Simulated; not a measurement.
In plane-wave PAW PBEsol, Nb in the bcc (W type) structure (Im-3m) relaxes to a = 3.270 Å.

Electronic character: metallic (no gap).

Measured, for comparison: a (Å) 3.294 [static lattice; 0 K; as given in Daniel Mejia-Rodriguez, S. B. Trickey, Physical review. B. (2018), arXiv:1807.09216] against 3.270. The calculation is for a static lattice.

Symmetry was held in the PBEsol relaxation. No spin polarisation was allowed. Spin–orbit coupling is left out wherever it is not named.

Potentials: the later of the program's two PAW sets.
